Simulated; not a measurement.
V₃Si (A15 (Cr3Si type)): measured values beside static-lattice DFT from the program (plane waves, PAW), each functional on its own relaxed cell.

Basis and source of the measured values:
- a, V: temperature not stated; as given in arXiv:2309.11055
- B₀, K_Hill, C44: room temperature; 300 K; as given in Z. W. Lu, Barry M. Klein, Physical Review Letters (1997), arXiv:cond-mat/9704251
- ΔH_f: room temperature; 298 K; as given in Amanda Wang, Ryan Kingsbury, Matthew McDermott et al., Scientific Reports (2021), doi:10.1038/s41598-021-94550-5

```tsv
quantity	measured	HSE06	PBEsol
a (Å)	[?]	4.658	4.649
V (Å³/atom)	[?]	12.63	12.56
B₀ (GPa)	[?]	213	206
K_Hill (GPa)	[?]	–	208
C44 (GPa)	[?]	–	83.4
ΔH_f (eV/atom)	[?]	–	-0.51
```

Task: Complete the blanks.

Result: 
- a (Å), measured: 4.724
- V (Å³/atom), measured: 13.18
- B₀ (GPa), measured: 171
- K_Hill (GPa), measured: 171
- C44 (GPa), measured: 80.9
- ΔH_f (eV/atom), measured: -0.48

Where the basis is not the static lattice, differences also hold thermal and zero-point effects, which the calculations leave out.

Spin orders computed, not proven ground states: V3Si, A15 (Cr3Si type) with HSE06 ferromagnetic. Began spin-polarised and lost the moments: V3Si, A15 (Cr3Si type) with PBEsol. All cells were relaxed under the symmetry of their starts (and spin orders); stability against distortions was not tested throughout.

Potentials: the later of the program's two PAW sets.

The program is a plane-wave DFT code.

Formation energies count from the lowest solids of the elements computed at the same level, not from gases.
